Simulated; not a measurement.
TiAl, first-principles data

TiAl:
```
CELL_PARAMETERS angstrom
      2.81005     0.00000     0.00000
      0.00000     2.81005     0.00000
      0.00000     0.00000     4.06651
ATOMIC_POSITIONS crystal
  Ti 0.50000 0.50000 0.50000
  Al 0.00000 0.00000 0.00000
```

Space group P4/mmm (No. 123), L1₀ or tetragonal B2; conventional cell a = 2.8100 Å, b = 2.8100 Å, c = 4.0665 Å, α = 90.00°, β = 90.00°, γ = 90.00°.

Method: r²SCAN (plane waves, PAW). The cell and atoms are relaxed at this level. Other levels are named where they apply.

**Cell and energy**

| Item | Result |
|---|---|
| Volume per atom | 16.06 Å³ |
| Density | 3.87 g/cm³ |
| Formation energy from the elements (no fitted shifts) | -0.44 eV/atom |

**Electronic structure**

| Quantity | Value |
|---|---|
| Electronic character | metallic (no gap) |
| Density of states at the Fermi level | 0.78 states/eV per atom (mean over ±0.08 eV) |

**Mechanics**

| Quantity | Result |
|---|---|
| Bulk modulus (Birch–Murnaghan fit) | 1210 kbar |
| Pressure derivative B′ | 3.9 |
| Elastic constants (relaxed ions, GPa) | C11 = 213, C12 = 62.8, C13 = 88.5, C33 = 185, C44 = 124, C66 = 47.5 |
| Mechanical stability | stable (all eigenvalues of C positive) |
| Hill bulk and shear moduli | 121 and 77.0 GPa |
| Young's modulus | 191 GPa |
| Poisson's ratio | 0.24 |
| Debye temperature from the elastic constants | 584 K |

**Phonons**

| Quantity | Result |
|---|---|
| Highest zone-centre frequency | 38.9 meV |
| Zone-centre stability | no imaginary mode at Γ |

**Charges**

| Quantity | Value |
|---|---|
| Bader charges | Ti +0.77, Al -0.77 e |

Measured values beside these (the calculation is for a static lattice, so differences also hold thermal and zero-point effects unless the basis says static lattice):

```tsv
quantity	measured	r²SCAN	basis and source
c (Å)	4.077	4.067	temperature not stated; as given in Rajendra R. Zope, Y. Mishin, Physical review. B, Condensed matter (2003), arXiv:cond-mat/0306298
ΔH_f (eV/atom)	-0.38	-0.44	temperature not stated; as given in Rajendra R. Zope, Y. Mishin, Physical review. B, Condensed matter (2003), arXiv:cond-mat/0306298
```

Symmetry was held in the r²SCAN relaxation. The run is not spin-polarised. As this level gives no gap, shear constants depend on the k-mesh and smearing (Fermi–Dirac, 0.1 eV here). As this level gives no gap, phonon frequencies hold no LO–TO term and depend on the k-mesh and smearing (Fermi–Dirac, 0.1 eV here). Axis ratios of metals converge slowly with the k-mesh, so a and c are less sure than the volume. The references are the lowest solids computed at this level, not always the standard phases.

Potentials: the earlier of the program's two PAW sets. The files were generated under PBE; for other functionals the program regenerates the frozen cores, and for LDA and PBEsol the local potential too.
